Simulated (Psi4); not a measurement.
# H2O (water) at BHLYP/aug-cc-pVTZ

What is the vertical singlet–triplet gap of H2O (water) at BHLYP/aug-cc-pVTZ? 

The calculation is run with Psi4 1.11.

1 further run of the same task is left out (it didn't finish).

**Experimental background.**

NIST CCCBDB quotes, for the gas: dipole moment 1.85 D.

How close the calculation comes is told below.

## Step 1: The structure to begin with

H2O has 3 atoms, charge 0, and is taken as a singlet. SMILES: `O`. Geometry: relaxed at PBE0-D4/def2-TZVP.

Bond lengths: O1–H2 0.960 Å, O1–H3 0.960 Å. Angles: H2–O1–H3 105.1°.

## Step 2: Energy and gradient at BHLYP/aug-cc-pVTZ

calc.dat reads:

```
memory 1600 mb

molecule system {
  0 1
  O     -0.57202010     0.37832317    -0.26569549
  H      0.88155724     1.03632581     0.59583065
  H     -0.30953714    -1.41464898    -0.33013515
  units bohr
  symmetry c1
}

set basis aug-cc-pVTZ
set puream true
set e_convergence 1e-09
set d_convergence 1e-08
set scf_type pk
set dft_radial_points 99
set dft_spherical_points 590

e, wfn = gradient("bhhlyp", return_wfn=True)
oeprop(wfn, "DIPOLE", "QUADRUPOLE", "MAYER_INDICES", title="BHHLYP")
```

Run with:

```bash
$ psi4 calc.dat calc.out -n 1
```

calc.out:

```text
[...]
  Running in c1 symmetry.
[...]
  Nuclear repulsion =    9.171300737834468
[...]
  Multiplicity = 1
[...]
  Nalpha       = 5
  Nbeta        = 5
[...]
    Number of basis functions: 92
[...]
   @RKS iter   1:   -76.28577666700753   -3.27071e-01   6.77432e-03 DIIS/ADIIS
[...]
   @RKS iter   9:   -76.42188001137968   -2.40163e-12   1.31569e-09 DIIS
[...]
    Orbital Energies [Eh]
    ---------------------
    Doubly Occupied:
       1A    -19.690090     2A     -1.153414     3A     -0.615181
       4A     -0.475628     5A     -0.401048
[...]
  @RKS Final Energy:   -76.42188001137968
   => Energetics <=
    Nuclear Repulsion Energy =              9.1713007378344678
    One-Electron Energy =                -123.0415247020162752
    Two-Electron Energy =                  42.2782086401999635
    DFT Exchange-Correlation Energy =      -4.8298646873978397
    Empirical Dispersion Energy =           0.0000000000000000
    VV10 Nonlocal Energy =                  0.0000000000000000
    Total Energy =                        -76.4218800113796846
[...]
  -Total Gradient:
     Atom            X                  Y                   Z
    ------   -----------------  -----------------  -----------------
       1       -0.010475179959     0.006287912437     0.000000000000
       2        0.008910253416     0.002911295714     0.000000000000
       3        0.001564641649    -0.009199036591     0.000000000000
[...]
 Multipole Moments:
 ------------------------------------------------------------------------------------
     Multipole            Electronic (a.u.)      Nuclear  (a.u.)        Total (a.u.)
 ------------------------------------------------------------------------------------
 L = 1.  Multiply by 2.5417464519 to convert [e a0] to [Debye]
 Dipole X            :         -0.1888337            0.8318109            0.6429772
 Dipole Y            :          0.1140499           -0.5024246           -0.3883748
 Dipole Z            :          0.0000000           -0.0000000            0.0000000
 Magnitude           :                                                    0.7511689
 L = 2.  Multiply by 1.3450342976 to convert [e a0^2] to [Debye ang]
 Quadrupole XX       :         -6.8376351            2.6032703           -4.2343647
 Quadrupole XY       :         -0.3238748            0.9294148            0.6055400
[...]
```

Run time: 7.8 s. Hardware: 1 thread of Intel Xeon 6975P-C (Granite Rapids), shared host; peak memory 0.82 GiB.

## Step 3: The triplet: a single-point energy at UBHLYP/aug-cc-pVTZ

input.inp reads:

```
memory 1600 mb

molecule system {
  0 3
  O
  H 1 r2
  H 1 r3 2 a3

  r2 = 0.959561
  r3 = 0.959519
  a3 = 105.05009
  symmetry c1
  no_reorient
  no_com
}

set globals {
  basis                aug-cc-pVTZ
  reference            uks
  puream               true
  e_convergence        1e-09
  d_convergence        1e-08
  scf_type             pk
  dft_radial_points    99
  dft_spherical_points 590
  maxiter              100
}

e_tot, wfn = energy("bhhlyp", return_wfn=True)
oeprop(wfn, "MULLIKEN_CHARGES", "WIBERG_LOWDIN_INDICES", "LOWDIN_CHARGES")
print_variables()
```

Run with:

```bash
$ psi4 -i input.inp -o input.out -n 1
```

input.out, cut to the lines that bear on the results:

```text
[...]
  Running in c1 symmetry.
[...]
  Nuclear repulsion =    9.171301060888933
[...]
  Multiplicity = 3
[...]
  Nalpha       = 6
  Nbeta        = 4
[...]
    Number of basis functions: 92
[...]
   @UKS iter   1:   -76.15469781315529   -1.95992e-01   2.06593e-03 DIIS/ADIIS
[...]
   @UKS iter  10:   -76.16820902117024   -2.08900e-12   1.58408e-09 DIIS
[...]
   @S^2 Observed:                2.003025525E+00
[...]
  @UKS Final Energy:   -76.16820902117024
   => Energetics <=
    Nuclear Repulsion Energy =              9.1713010608889327
    One-Electron Energy =                -120.9293303365991505
    Two-Electron Energy =                  40.3280886528977049
    DFT Exchange-Correlation Energy =      -4.7382683983577261
    Empirical Dispersion Energy =           0.0000000000000000
    VV10 Nonlocal Energy =                  0.0000000000000000
    Total Energy =                        -76.1682090211702416
[...]
 Multipole Moments:
 ------------------------------------------------------------------------------------
     Multipole            Electronic (a.u.)      Nuclear  (a.u.)        Total (a.u.)
 ------------------------------------------------------------------------------------
 L = 1.  Multiply by 2.5417464519 to convert [e a0] to [Debye]
 Dipole X            :          1.1498119           -0.7711998            0.3786121
 Dipole Y            :          0.8817350           -0.5912620            0.2904730
 Dipole Z            :         -0.0000000            0.0000000           -0.0000000
 Magnitude           :                                                    0.4772019
[...]
  Mulliken Charges: (a.u.)
   Center  Symbol    Alpha    Beta     Spin     Total
       1     O     4.68190  3.35678  1.32512 -0.03867
       2     H     0.65910  0.32159  0.33750  0.01931
       3     H     0.65901  0.32163  0.33738  0.01936
   Total alpha =  6.00000, Total beta =  4.00000, Total charge = -0.00000
  Lowdin Charges: (a.u.)
   Center  Symbol    Alpha    Beta     Spin     Total
       1     O     3.85075  2.83740  1.01334  1.31185
       2     H     1.07463  0.58128  0.49335 -0.65591
       3     H     1.07463  0.58132  0.49331 -0.65594
[...]
```

Wall time 8.4 s (1 thread of Intel Xeon 6975P-C (Granite Rapids), shared host); peak memory 0.83 GiB.

## Step 4: Results

At BHLYP/aug-cc-pVTZ:

```
                                        quantity         value
                           singlet: total energy  -76.42188 Eh
                          singlet: dipole moment        1.91 D
                            singlet: HOMO energy     -10.91 eV
                            singlet: LUMO energy      -0.07 eV
                          singlet: HOMO–LUMO gap      10.84 eV
               singlet: largest force on an atom    0.628 eV/Å
                           triplet: total energy  -76.16821 Eh
                          triplet: dipole moment        1.21 D
     triplet: HOMO energy (highest over α and β)      -4.14 eV
                                   triplet: ⟨S²⟩         2.003
vertical energy of the triplet above the singlet      6.903 eV
```

At this shape the triplet lies 6.90 eV (159 kcal/mol) above the singlet. The largest force (singlet) is 0.63 eV/Å: the shape isn't a stationary point for this species at this level. At BHLYP/aug-cc-pVTZ: Experiment gives 1.85 D for the dipole moment (NIST CCCBDB), so the computed value is 0.06 D (3 %) too high.
